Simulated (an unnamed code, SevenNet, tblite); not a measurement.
How well does each level of theory give the enthalpy of formation of rock-salt LiCl?

Reference value: -2.12 eV/atom (measured, 298 K, no zero-point or thermal correction; as tabulated in Zhang et al. (2018), doi:10.1038/s41524-018-0065-z).

```tsv
level (code)	value (eV/atom)	difference (eV/atom)
GFN1-xTB (tblite)	-1.420 ± 0.1	+0.700
IPEA1-xTB (tblite)	-2.917 ± 0.02	-0.797
SevenNet-l3i5	-1.843	+0.277
LDA (unnamed code)	-2.036	+0.084
PBE (unnamed code)	-1.852	+0.268
PBEsol (unnamed code)	-1.886	+0.234
PBE-D3(BJ) (unnamed code)	-1.986	+0.134
PBE-D4 (unnamed code)	-1.957	+0.163
rVV10 (unnamed code)	-2.040	+0.080
r²SCAN (unnamed code)	-2.071	+0.049
HSE06 (unnamed code)	-1.945	+0.175
PBE0 (unnamed code)	-1.957	+0.163
```

Leaving aside IPEA1-xTB (doubt noted below), SevenNet-l3i5 (doubt noted below): Of the ranked levels r²SCAN (+0.049 eV/atom) comes nearest. Farthest off among them: GFN1-xTB (+0.700 eV/atom). Within 0.3 eV/atom: LDA, PBE, PBEsol, PBE-D3(BJ), PBE-D4, rVV10, r²SCAN, HSE06, PBE0. All 10 levels lie above the reference.

The measured value isn't corrected to a static lattice, so vibrations enter the comparison.  A ± on a computed value is a rough bar: the spread of its extrapolation, a floor set from checks against published values, or a statistical error. GFN1-xTB: the method was fitted mainly to molecules. GFN1-xTB, IPEA1-xTB: the run uses a supercell at the zone centre in place of a k mesh. IPEA1-xTB: the cell moved over 20 % in volume from its start. IPEA1-xTB: this parameter set was refitted to ionisation energies, not structures. SevenNet-l3i5: a reference is a gas molecule, outside the model's training data. HSE06, PBE0: exact exchange on metals is sensitive to the k mesh and can open a false gap. Values are at the level's own equilibrium cell; PBE0 at the r²SCAN cell. The unnamed code's density-functional and Hartree–Fock values are scalar-relativistic unless marked +SOC, with PAW data made under PBE.

Machine-learned potentials (SevenNet-l3i5) are trained on DFT data: a solid inside that data is no test of them.

Differences are worked out from the printed values.

The unnamed code is a program for electronic structure.
